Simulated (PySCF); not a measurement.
# C2H5Mg (SMILES C[CH2][Mg]): UB2PLYP/def2-SVP

Aim: the vertical ionisation energy of C2H5Mg at UB2PLYP/def2-SVP, from 2 runs. 

The results are computed with PySCF 2.14.0.

### 1 Starting point

The species is C2H5Mg (8 atoms), meant as a doublet with charge 0. As SMILES, `C[CH2][Mg]`. Geometry: relaxed at PBE0-D4/def2-TZVP.

Bond lengths: C1–C2 1.523 Å, C2–Mg3 2.144 Å, C1–H4 1.098 Å, C1–H5 1.094 Å, C1–H6 1.094 Å, C2–H7 1.097 Å, C2–H8 1.096 Å. Some angles: C1–C2–Mg3 115.2°, C1–C2–H7 111.1°, C1–C2–H8 111.1°, Mg3–C2–H7 106.2°, Mg3–C2–H8 106.2°, C2–C1–H4 112.4°, C2–C1–H5 112.1°, C2–C1–H6 112.1°, H7–C2–H8 106.5°, H4–C1–H5 106.6°.

### 2 The energy at UB2PLYP/def2-SVP

Contents of calc.py:

```python
from pyscf import gto, dft, mp

mol = gto.M(
    atom='''
C     -0.952422     1.103789    -0.507202
C      0.589784    -1.206401     0.249255
Mg     4.036455    -0.409693     2.222507
H     -2.695505     0.596776    -1.510269
H      0.103179     2.366693    -1.759335
H     -1.520663     2.229310     1.132135
H      1.118718    -2.325686    -1.412381
H     -0.505502    -2.463069     1.479656
''',
    verbose=4,
    unit='bohr',
    max_memory=1860,
    basis='def2-svp',
    charge=0,
    spin=1,
)

myscf = dft.UKS(mol, xc='0.53*HF + 0.47*B88, 0.73*LYP')
myscf.conv_tol = 1e-10
myscf.grids.level = 8
myscf.kernel()
if not myscf.converged:
    myscf = myscf.newton().run(myscf.mo_coeff, myscf.mo_occ)

pt = mp.MP2(myscf, frozen=3).run()
energy = myscf.e_tot + 0.27 * pt.e_corr
print('PT2 part  %.8f' % (0.27 * pt.e_corr))
print('E = %.10f Eh' % energy)
```

Run with:

```bash
OMP_NUM_THREADS=1 python calc.py
```

What it wrote:

```text
PySCF version 2.14.0

[INPUT] num. atoms = 8
[INPUT] num. electrons = 29
[INPUT] charge = 0
[INPUT] spin (= nelec alpha-beta = 2S) = 1
[INPUT] symmetry False subgroup None
[INPUT] Mole.unit = bohr
[INPUT] Symbol           X                Y                Z      unit          X                Y                Z       unit  Magmom
[INPUT]  1 C     -0.504000017579   0.584099984464  -0.268399739733 AA   -0.952422000000   1.103789000000  -0.507202000000 Bohr   0.0
[INPUT]  2 C      0.312100252165  -0.638399916431   0.131900065708 AA    0.589784000000  -1.206401000000   0.249255000000 Bohr   0.0
[INPUT]  3 Mg     2.135999998904  -0.216800199073   1.176100055510 AA    4.036455000000  -0.409693000000   2.222507000000 Bohr   0.0
[INPUT]  4 H     -1.426399817921   0.315800259224  -0.799199937159 AA   -2.695505000000   0.596776000000  -1.510269000000 Bohr   0.0
[INPUT]  5 H      0.054599975446   1.252400000844  -0.930999988374 AA    0.103179000000   2.366693000000  -1.759335000000 Bohr   0.0
[INPUT]  6 H     -0.804700205089   1.179700048076   0.599100041685 AA   -1.520663000000   2.229310000000   1.132135000000 Bohr   0.0
[INPUT]  7 H      0.592000071046  -1.230700030956  -0.747399838336 AA    1.118718000000  -2.325686000000  -1.412381000000 Bohr   0.0
[INPUT]  8 H     -0.267500138474  -1.303399983724   0.783000235201 AA   -0.505502000000  -2.463069000000   1.479656000000 Bohr   0.0

nuclear repulsion = 76.8076663057035
number of shells = 35
number of NR pGTOs = 119
number of NR cGTOs = 71
basis = def2-svp
ecp = {}

******** <class 'pyscf.dft.uks.UKS'> ********
method = UKS
initial guess = minao
damping factor = 0
level_shift factor = 0
DIIS = <class 'pyscf.scf.diis.CDIIS'>
diis_start_cycle = 1
diis_space = 8
diis_damp = 0
SCF conv_tol = 1e-10
SCF conv_tol_grad = None
SCF max_cycles = 50
direct_scf = True
direct_scf_tol = 1e-13
number electrons alpha = 15  beta = 14
XC library pyscf.dft.libxc version 7.0.0
    S. Lehtola, C. Steigemann, M. J.T. Oliveira, and M. A.L. Marques.,  SoftwareX 7, 1–5 (2018)
XC functionals = 0.53*HF + 0.47*B88, 0.73*LYP
    A. D. Becke.,  Phys. Rev. A 38, 3098 (1988)
    C. Lee, W. Yang, and R. G. Parr.,  Phys. Rev. B 37, 785 (1988)
    B. Miehlich, A. Savin, H. Stoll, and H. Preuss.,  Chem. Phys. Lett. 157, 200 (1989)
radial grids:
    Treutler-Ahlrichs [JCP 102, 346 (1995); DOI:10.1063/1.469408] (M4) radial grids

becke partition: Becke, JCP 88, 2547 (1988); DOI:10.1063/1.454033
pruning grids: <function nwchem_prune>
grids dens level: 8
symmetrized grids: False
atomic radii adjust function: <function treutler_atomic_radii_adjust>
small_rho_cutoff = 0
Set gradient conv threshold to 1e-05
tot grids = 629624
init E= -278.863084391773
[... the frontier-level lines of each cycle are left out ...]


cycle= 1 E= -278.770419695353  delta_E= 0.0927  |g|= 0.197  |ddm|= 1.89
cycle= 2 E= -278.779124333799  delta_E= -0.0087  |g|= 0.188  |ddm|= 0.523
cycle= 3 E= -278.801055032445  delta_E= -0.0219  |g|= 0.0228  |ddm|= 0.229
cycle= 4 E= -278.80196451486  delta_E= -0.000909  |g|= 0.00707  |ddm|= 0.0771
cycle= 5 E= -278.802085316935  delta_E= -0.000121  |g|= 0.00408  |ddm|= 0.0228
cycle= 6 E= -278.802132632845  delta_E= -4.73e-05  |g|= 0.0016  |ddm|= 0.0161
cycle= 7 E= -278.802144991754  delta_E= -1.24e-05  |g|= 0.000898  |ddm|= 0.00924
cycle= 8 E= -278.802148756603  delta_E= -3.76e-06  |g|= 0.000287  |ddm|= 0.00689
cycle= 9 E= -278.802149024195  delta_E= -2.68e-07  |g|= 7.23e-05  |ddm|= 0.00201
cycle= 10 E= -278.802149035262  delta_E= -1.11e-08  |g|= 3.05e-05  |ddm|= 0.000323
cycle= 11 E= -278.80214903728  delta_E= -2.02e-09  |g|= 9.75e-06  |ddm|= 0.000108
cycle= 12 E= -278.802149037485  delta_E= -2.05e-10  |g|= 3.26e-06  |ddm|= 5.09e-05
cycle= 13 E= -278.802149037501  delta_E= -1.55e-11  |g|= 9.48e-07  |ddm|= 1.53e-05
Extra cycle  E= -278.802149037502  delta_E= -8.53e-13  |g|= 6.78e-07  |ddm|= 2.54e-06
converged SCF energy = -278.802149037502  <S^2> = 0.76086481  2S+1 = 2.0108355

******** <class 'pyscf.mp.ump2.UMP2'> ********
nocc = (np.int64(12), np.int64(11)), nmo = (68, 68)
frozen orbitals 3
E(UMP2) = -279.191972778034  E_corr = -0.389823740532184
E(SCS-UMP2) = -279.195500425328  E_corr = -0.393351387826358
E_corr(same-spin) = -0.0858889624756886
E_corr(oppo-spin) = -0.303934778056496
PT2 part  -0.10525241
E = -278.9074014474 Eh
```

Wall time 35 s (1 thread of Intel Xeon 6975P-C (Granite Rapids), shared host); peak memory 0.4 GiB.

### 3 The singlet cation

Contents of job.py:

```python
from pyscf import gto, dft, mp

mol = gto.M(
    atom=[
    ('C', (-0.504000, 0.584100, -0.268400)),
    ('C', (0.312100, -0.638400, 0.131900)),
    ('Mg', (2.136000, -0.216800, 1.176100)),
    ('H', (-1.426400, 0.315800, -0.799200)),
    ('H', (0.054600, 1.252400, -0.931000)),
    ('H', (-0.804700, 1.179700, 0.599100)),
    ('H', (0.592000, -1.230700, -0.747400)),
    ('H', (-0.267500, -1.303400, 0.783000)),
],
    basis='def2-svp',
    verbose=3,
    spin=0,
    charge=1,
    max_memory=1860,
)

ks = dft.RKS(mol)
ks.xc = '0.53*HF + 0.47*B88, 0.73*LYP'
ks.grids.level = 8
ks.conv_tol = 1e-10
ks.kernel()
if not ks.converged:
    ks = ks.newton().run(ks.mo_coeff, ks.mo_occ)

pt = mp.MP2(ks, frozen=3).run()
e_final = ks.e_tot + 0.27 * pt.e_corr
print('PT2 part  %.8f' % (0.27 * pt.e_corr))
print('E = %.10f Eh' % e_final)
```

Run with:

```bash
OMP_NUM_THREADS=1 python job.py
```

What it wrote:

```text
converged SCF energy = -278.56498065196
E(RMP2) = -278.960795024892  E_corr = -0.395814372931605
E(SCS-RMP2) = -278.965774994318  E_corr = -0.400794342358374
PT2 part  -0.10686988
E = -278.6718505327 Eh
```

Run time: 17 s. Hardware: 1 thread of Intel Xeon 6975P-C (Granite Rapids), shared host; peak memory 0.39 GiB.

### 4 Outcome

At UB2PLYP/def2-SVP, 3 core orbitals frozen:

```
                                                                quantity          value
                                            doublet C2H5Mg: total energy  -278.90740 Eh
                                doublet C2H5Mg: dipole moment (SCF part)         0.64 D
doublet C2H5Mg: HOMO energy (SCF part's orbitals) (highest over α and β)       -5.33 eV
 doublet C2H5Mg: LUMO energy (SCF part's orbitals) (lowest over α and β)       -1.07 eV
                                                    doublet C2H5Mg: ⟨S²⟩          0.761
                                            singlet cation: total energy  -278.67185 Eh
                       singlet cation: HOMO energy (SCF part's orbitals)      -13.05 eV
                       singlet cation: LUMO energy (SCF part's orbitals)       -7.52 eV
                     singlet cation: HOMO–LUMO gap (SCF part's orbitals)        5.54 eV
                      vertical ionisation energy (to the singlet cation)       6.410 eV
```

What this shows: The vertical ionisation energy comes to 6.41 eV (618 kJ/mol). Only the singlet of the ionised species was computed; a triplet could lie lower.
